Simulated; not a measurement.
AgF:
Space group Fm-3m (No. 225); a = 5.0229 Å, b = 5.0229 Å, c = 5.0229 Å, α = 90.00°, β = 90.00°, γ = 90.00°

| atom | site | symmetry | x | y | z |
|---|---|---|---|---|---|
| Ag | 4a | m-3m | 0.0000 | 0.0000 | 0.0000 |
| F | 4b | m-3m | 0.5000 | 0.5000 | 0.5000 |
(The calculation used a cell of 2 atoms; values per cell refer to that cell.)

Relaxed with PBE.

Which orbitals make up the states near the Fermi level at the PBE level (PAW)?

Within 0.5 eV of the Fermi level: Ag 4d 71 %, F 2p 26 %. Projections are on Löwdin-orthogonalised atomic valence shells; empty p or d shells of many metals are not among them.

Tabulate the density of states.

States/eV per cell of 2 atoms, in 0.25 eV bins, energy from the Fermi level.

| E (eV) | total | Ag 4d | F 2p | Ag 5s |
|---|---|---|---|---|
| -5.10 | 0.00 | 0.00 | 0.00 | 0.00 |
| -4.85 | 0.64 | 0.10 | 0.44 | 0.11 |
| -4.60 | 2.70 | 0.39 | 1.92 | 0.37 |
| -4.35 | 3.07 | 0.40 | 2.33 | 0.30 |
| -4.10 | 6.53 | 1.45 | 4.93 | 0.08 |
| -3.85 | 5.79 | 1.20 | 4.50 | 0.04 |
| -3.60 | 3.50 | 0.54 | 2.91 | 0.02 |
| -3.35 | 1.53 | 0.17 | 1.35 | 0.01 |
| -3.10 | 0.23 | 0.02 | 0.22 | 0.00 |
| -2.85 | 0.00 | 0.00 | 0.00 | 0.00 |
| -2.60 | 0.00 | 0.00 | 0.00 | 0.00 |
| -2.35 | 0.00 | 0.00 | 0.00 | 0.00 |
| -2.10 | 0.64 | 0.61 | 0.03 | 0.00 |
| -1.85 | 1.89 | 1.79 | 0.10 | 0.00 |
| -1.60 | 4.01 | 3.80 | 0.20 | 0.01 |
| -1.35 | 9.44 | 9.01 | 0.38 | 0.02 |
| -1.10 | 12.76 | 11.79 | 0.84 | 0.08 |
| -0.85 | 3.18 | 2.58 | 0.49 | 0.07 |
| -0.60 | 2.59 | 1.99 | 0.55 | 0.03 |
| -0.35 | 3.19 | 2.35 | 0.80 | 0.02 |
| -0.10 | 2.33 | 1.62 | 0.67 | 0.02 |
| 0.15 | 0.04 | 0.00 | 0.00 | 0.03 |
| 0.40 | 0.06 | 0.00 | 0.01 | 0.04 |
| 0.65 | 0.07 | 0.00 | 0.01 | 0.05 |
| 0.90 | 0.09 | 0.00 | 0.02 | 0.07 |
| 1.15 | 0.11 | 0.00 | 0.02 | 0.08 |
| 1.40 | 0.13 | 0.00 | 0.02 | 0.09 |
| 1.65 | 0.15 | 0.00 | 0.03 | 0.10 |
| 1.90 | 0.17 | 0.01 | 0.03 | 0.12 |
| 2.15 | 0.19 | 0.01 | 0.04 | 0.14 |
| 2.40 | 0.22 | 0.01 | 0.04 | 0.15 |
| 2.65 | 0.24 | 0.01 | 0.04 | 0.17 |
| 2.90 | 0.26 | 0.01 | 0.05 | 0.19 |
| 3.15 | 0.29 | 0.01 | 0.05 | 0.21 |
| 3.40 | 0.32 | 0.01 | 0.05 | 0.23 |
| 3.65 | 0.35 | 0.01 | 0.05 | 0.25 |
| 3.90 | 0.38 | 0.01 | 0.06 | 0.28 |
| 4.15 | 0.41 | 0.01 | 0.06 | 0.30 |
| 4.40 | 0.45 | 0.01 | 0.06 | 0.32 |
| 4.65 | 0.49 | 0.01 | 0.06 | 0.35 |

The workflow started from a Materials Project entry (that database holds measured and hypothetical structures alike); the Crystallography Open Database files this formula in space group No. 225, but the cells were not matched. Its standing as an ambient phase is unchecked. The cell was relaxed with PBE under the symmetry of its start; its stability against distortions is not shown here. The run is not spin-polarised. The measured gap is 2.80 eV (0 K or low temperature; 5 K; as given in arXiv:1206.3780), which this level misses. Scalar-relativistic: spin–orbit coupling is off unless named, which matters more the heavier the elements.

Potentials: the later of the program's two PAW sets.
